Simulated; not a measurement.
# SiN₂H+ (triplet): inputs that go wrong

3 inputs are run for SiN₂H+ (triplet) as typed; the log has to tell whether the result can be used and what must change.

Computed with an electronic-structure code, Gaussian basis. Level: the settings change from run to run.

22 further runs of the same task are left out: 12 that didn't finish, 10 set aside as unsound or not needed. Runs told in other sessions of the task aren't counted.

## 1. The geometry

The geometry is a PBE0/def2-TZVP stationary point (not a proven minimum) of the parent state, kept for this charge and spin.

4 atoms, charge 1, spin multiplicity 3.

Atoms are counted from 1 here; the program's logs count them from 0.

Bond lengths: N1–Si2 1.697 Å, Si2–N3 1.697 Å, Si2–H4 1.480 Å. Angles: N1–Si2–N3 124.0°, N1–Si2–H4 118.0°, N3–Si2–H4 118.0°.

## 2. Attempt 1

The input, in.yaml:

```yaml
crystal:
  periodic: [false, false, false]
  atoms:
    - {symbol: N, position_ang: [0.000000, -0.431982, 1.498918]}
    - {symbol: Si, position_ang: [0.000000, 0.364687, 0.000000]}
    - {symbol: N, position_ang: [0.000000, -0.431982, -1.498918]}
    - {symbol: H, position_ang: [0.000000, 1.844223, 0.000000]}
basis:
  gaussian: {orbitals: def2-SVP}
total_charge: 1
magnetization: {spin_polarized: true, initial_magnetization: 3}
correlation: {method: bccd_t, electrons: valence}
output: {forces: true}
```

On the command line:

```sh
$ dft run in.yaml --threads 1 --pin off --events-out ev --progress --plain --max-ram 2393MiB
```

Standard output:

```text
Error: a molecule whose nuclei and cores have a total charge of 29 cannot have a net charge of 1 together with 3 unpaired electrons
```

Wall time 0.06 s (1 thread of AMD EPYC 7B13, shared host).

Diagnosis: The run was refused. The number of unpaired electrons doesn't fit the electron count. Cure: make charge and initial_magnetization agree.

## 3. Attempt 2

The input, in.yaml:

```yaml
crystal:
  periodic: [false, false, false]
  atoms:
    - {symbol: N, position_ang: [0.000000, -0.431982, 1.498918]}
    - {symbol: Si, position_ang: [0.000000, 0.364687, 0.000000]}
    - {symbol: N, position_ang: [0.000000, -0.431982, -1.498918]}
    - {symbol: H, position_ang: [0.000000, 1.844223, 0.000000]}
basis:
  gaussian: {orbitals: cc-pVDZ}
total_charge: 1
magnetization: {spin_polarized: false, initial_magnetization: 2}
correlation: {method: sc_nevpt2, electrons: valence}
accuracy: high
scf: {lower_state_search: off}
output: {forces: true}
```

Launched as before.

Standard output:

```text
Error: this correlation method needs an active space: name one as the reference
```

It took 0.03 s on 1 thread of AMD EPYC 7B13, shared host.

What is wrong: The run was refused. This method needs an active space and has none. Fix: add an active_space block.

## 4. Attempt 3

The input, in.yaml:

```yaml
crystal:
  periodic: [false, false, false]
  atoms:
    - {symbol: N, position_ang: [0.050000, 0.364687, 0.050000]}
    - {symbol: Si, position_ang: [0.000000, 0.364687, 0.000000]}
    - {symbol: N, position_ang: [0.000000, -0.431982, -1.498918]}
    - {symbol: H, position_ang: [0.000000, 1.844223, 0.000000]}
basis:
  gaussian: {orbitals: cc-pVDZ}
total_charge: 1
magnetization: {spin_polarized: false, initial_magnetization: 2}
correlation: {method: ccsd_t, electrons: all}
```

Same command.

Standard output (excerpt; [...] marks lines left out):

```text
Functional definition: HF
  name "HF"
  cite "Fock, Z. Phys. 61, 126 (1930) doi:10.1007/BF01340294"
  parent pbe
[...]
504 factors; integrals over basis functions are off by at most 1.2e-3 eV
[...]
a density is far from that of the atoms, so the factors are made again for it
574 factors; integrals over basis functions are off by at most 8.4e-4 eV
[...]
mean field 2330.15906034 eV, 85.6317660291 hartree, gradient 3.7e-6 eV, S^2 2.000000; 15 other end points of the search recorded, 0 dependent functions left out
[...]
determinant 2330.15906034 eV, 85.6317660291 hartree, with singles and doubles 2320.82861270 eV, 85.2888784026 hartree
determinant 2330.32781503 eV, 85.6379676495 hartree, with singles and doubles 2320.93802903 eV, 85.2928993787 hartree
determinant 2330.79404926 eV, 85.6551014412 hartree, with singles and doubles 2321.60926873 eV, 85.3175669824 hartree
determinant 2332.68427358 eV, 85.7245659039 hartree, with singles and doubles 2322.77091551 eV, 85.3602567145 hartree
determinant 2330.15906034 eV, 85.6317660291 hartree, with singles and doubles 2320.79114306 eV, 85.2875014187 hartree
determinant 2330.32781503 eV, 85.6379676495 hartree, with singles and doubles 2320.92639396 eV, 85.2924717976 hartree
[...]
reference 2330.15906034 eV, 85.6317660291 hartree; 15, 13 occupied and 36, 38 virtual orbitals, 574 factors
second order -8.38078254 eV of doubles, -0.09729779 eV of singles
cycle   1  -9.36792043 eV  change   -3.1e-6 eV  update   4.8e-6
perturbative correction -0.23468393 eV, -0.0086244755 hartree
Total energy: 2320.55645598 eV, 85.2788768277 hartree
```

Wall time 43 s (1 thread of AMD EPYC 7B13, shared host); peak memory 0.26 GiB.

What is wrong: The run converged, which proves nothing about the input. One atom lies on top of another. The shortest distance is 0.07 Å, against 1.48 Å in the geometry of step 1. Its energy belongs to another geometry. Cure: restore its position.

## 5. Summary

```csv
attempt,level,ended,cause,time
1,BCCD(T) on UHF/def2-SVP,refused,the number of unpaired electrons doesn't fit the electron count,0.06 s
2,'sc_nevpt2'/cc-pVDZ,refused,this method needs an active space and has none,0.03 s
3,CCSD(T) on ROHF/cc-pVDZ,converged,one atom lies on top of another,43 s
```

2 refused, 1 converged. The input that converges on a wrong geometry or spin is the dangerous one: no error points at it, so geometry and ⟨S²⟩ have to be checked.
